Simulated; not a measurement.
**AlH3+ (doublet): trial inputs and their diagnosis at angle H2–Al1–H3 = 103.0°**

4 inputs are run for AlH3+ (doublet) as typed; the log has to tell whether the result can be used and what must change.

The runs use an electronic-structure code, Gaussian basis; the settings change from run to run.

11 further runs of the same task are left out: 4 for a known fault of the program, 5 that didn't finish, 2 set aside as unsound or not needed.

## 1. The system

The geometry derives from a PBE0/def2-TZVP stationary point (not a proven minimum). One angle is set to the value named; bond lengths are kept.

4 atoms, charge 1, spin multiplicity 2.

Atoms are counted from 1 here; the program's logs count them from 0.

Bond lengths: Al1–H2 1.560 Å, Al1–H3 1.560 Å. Angles: H2–Al1–H3 103.0°.

## 2. Attempt 1

The input, in.yaml:

```yaml
crystal:
  periodic: [false, false, false]
  atoms:
    - {symbol: Al, position_ang: [0.000000, 0.003240, 0.000000]}
    - {symbol: H, position_ang: [0.000000, 0.974601, -1.221167]}
    - {symbol: H, position_ang: [0.000000, 0.974600, 1.221167]}
    - {symbol: H, position_ang: [0.000000, -2.035932, 0.000000]}
basis:
  gaussian: {orbitals: "6-31++G**", fitting: {mean_field: def2-universal-jkfit}, point_charges: [{charge: 0.50, position_ang: [3.779, -0.601, 0.135]}]}
total_charge: 1
magnetization: {spin_polarized: false, initial_magnetization: 1}
correlation: {method: sc_nevpt2, electrons: outside_noble_gas}
output: {forces: true}
```

On the command line:

```console
dft run in.yaml --threads 1 --pin off --events-out ev --progress --plain --max-ram 2393MiB
```

What it wrote:

```text
Error: this correlation method needs an active space: name one as the reference
```

Run time: 0.03 s. Hardware: 1 thread of Arm Neoverse N1, shared host.

What is wrong: The run was refused. This method needs an active space and has none. To mend it, add an active_space block.

## 3. Attempt 2

The input, in.yaml:

```yaml
crystal:
  periodic: [false, false, false]
  atoms:
    - {symbol: Al, position_ang: [0.000000, 0.003240, 0.000000]}
    - {symbol: H, position_ang: [0.000000, 0.974601, -1.221167]}
    - {symbol: H, position_ang: [0.000000, 0.974600, 1.221167]}
    - {symbol: H, position_ang: [0.000000, -2.035932, 0.000000]}
basis:
  gaussian: {orbitals: 6-31G}
total_charge: 1
magnetization: {spin_polarized: false, initial_magnetization: 1}
correlation: {method: mp2, frozen_orbitals: {Al: 20}}
```

The command is unchanged.

What it wrote:

```text
Functional definition: HF
  name "HF"
  cite "Fock, Z. Phys. 61, 126 (1930) doi:10.1007/BF01340294"
  parent pbe
  exchange = exact_x
  correlation = 0
Error: "frozen_orbitals" has no count for H
```

Run time: 0.06 s. Hardware: 1 thread of Arm Neoverse N1, shared host.

Diagnosis: The run was refused. The frozen-orbital counts are incomplete or too large. Cure: leave frozen_orbitals out, or give each element a count that its core has.

## 4. Attempt 3

The input, in.yaml:

```yaml
crystal:
  periodic: [false, false, false]
  atoms:
    - {symbol: Al, position_ang: [0.050000, 1.024601, -1.171167]}
    - {symbol: H, position_ang: [0.000000, 0.974601, -1.221167]}
    - {symbol: H, position_ang: [0.000000, 0.974600, 1.221167]}
    - {symbol: H, position_ang: [0.000000, -2.035932, 0.000000]}
basis:
  gaussian: {orbitals: STO-3G}
total_charge: 1
magnetization: {spin_polarized: false, initial_magnetization: 1}
correlation: {method: sc_nevpt2, electrons: valence, active_space: {window: {electrons: 5, orbitals: 7}, states: [{multiplicity: 2, weights: [1, 1, 1]}], root: 2}}
```

Launched as before.

What it wrote:

```text
Functional definition: HF
  name "HF"
  cite "Fock, Z. Phys. 61, 126 (1930) doi:10.1007/BF01340294"
  parent pbe
  exchange = exact_x
  correlation = 0
176 factors; integrals over basis functions are off by at most 2.8e-8 eV
mean field evaluation 1: about -5178.6570 eV, gradient 2.9e1 eV
mean field evaluation 2: about -5178.6614 eV, gradient 2.9e1 eV
mean field evaluation 4: about -5183.4208 eV, gradient 9.2e0 eV
mean field evaluation 8: about -5184.3554 eV, gradient 2.4e-1 eV
mean field evaluation 16: about -5184.3512 eV, gradient 1.5e-6 eV
mean field evaluation 32: about -5172.6166 eV, gradient 2.3e1 eV
mean field -5184.35117961 eV, -190.5213917713 hartree, gradient 1.5e-6 eV, S^2 0.750000; 2 other end points of the search recorded, 0 dependent functions left out
reference -5184.35117961 eV, -190.5213917713 hartree; 8, 7 occupied and 4, 5 virtual orbitals, 176 factors
state -5187.22661073 eV, -190.6270619159 hartree
state -5186.46283251 eV, -190.5989935840 hartree
state -5186.15221579 eV, -190.5875786300 hartree
state -5187.22661073 eV, -190.6270619159 hartree; corrected -5187.22661073 eV, -190.6270619159 hartree
state -5186.46283251 eV, -190.5989935840 hartree; corrected -5186.46283251 eV, -190.5989935840 hartree
state -5186.15221579 eV, -190.5875786300 hartree; corrected -5186.15221579 eV, -190.5875786300 hartree
Total energy: -5186.15221579 eV, -190.5875786300 hartree
```

It took 2.1 s on 1 thread of Arm Neoverse N1, shared host.

Diagnosis: The run converged, which proves nothing about the input. One atom lies on top of another. The shortest distance is 0.09 Å, against 1.56 Å in the geometry of step 1. Its energy belongs to another geometry. Cure: restore its position.

## 5. Attempt 4

The input, in.yaml:

```yaml
crystal:
  periodic: [false, false, false]
  atoms:
    - {symbol: Al, position_ang: [0.000000, 0.003240, 0.000000]}
    - {symbol: H, position_ang: [0.000000, 0.974601, -1.221167]}
    - {symbol: H, position_ang: [0.000000, 0.974600, 1.221167]}
    - {symbol: H, position_ang: [0.000000, -2.035932, 0.000000]}
basis:
  gaussian: {orbitals: STO-3G, fitting: {mean_field: def2-universal-jkfit}}
total_charge: 1
magnetization: {spin_polarized: false, initial_magnetization: 1}
correlation: {method: fic_mrcisd_q, electrons: outside_noble_gas, active_space: {window: {electrons: 11, orbitals: 14}}}
accuracy: high
```

Launched as before.

What it wrote:

```text
Functional definition: HF
  name "HF"
  cite "Fock, Z. Phys. 61, 126 (1930) doi:10.1007/BF01340294"
  parent pbe
  exchange = exact_x
  correlation = 0
182 factors; integrals over basis functions are off by at most 7.0e-3 eV
mean field evaluation 1: about -6539.8827 eV, gradient 1.2e1 eV
mean field evaluation 2: about -6541.0947 eV, gradient 2.5e0 eV
mean field evaluation 4: about -6541.2208 eV, gradient 2.4e-1 eV
mean field evaluation 8: about -6534.4967 eV, gradient 2.2e1 eV
mean field evaluation 16: about -6539.6090 eV, gradient 6.4e-1 eV
mean field -6541.22183500 eV, -240.3854686370 hartree, gradient 6.6e-9 eV, S^2 0.750000; 3 other end points of the search recorded, 0 dependent functions left out
reference -6541.22183500 eV, -240.3854686370 hartree; 8, 7 occupied and 4, 5 virtual orbitals, 182 factors
Error: 11 electrons in 14 orbitals form no window around the highest filled level of the reference
```

It took 0.15 s on 1 thread of Arm Neoverse N1, shared host.

Diagnosis: The run stopped with an error. The active window can't be built from these electrons and orbitals. Cure: choose counts that fit the spin, the electrons and the basis.

## 6. Summary

```csv
attempt,level,ended,cause,time
1,'sc_nevpt2'/6-31++G**,refused,this method needs an active space and has none,0.03 s
2,MP2 on ROHF/6-31G,refused,the frozen-orbital counts are incomplete or too large,0.06 s
3,"NEVPT2(5,7)/STO-3G",converged,one atom lies on top of another,2.1 s
4,"MRCISD+Q(11,14)/STO-3G",stopped by an error,the active window can't be built from these electrons and orbitals,0.15 s
```

2 refused, 1 converged, 1 stopped by an error. The input that converges on a wrong geometry or spin is the dangerous one: no error points at it, so geometry and ⟨S²⟩ have to be checked.
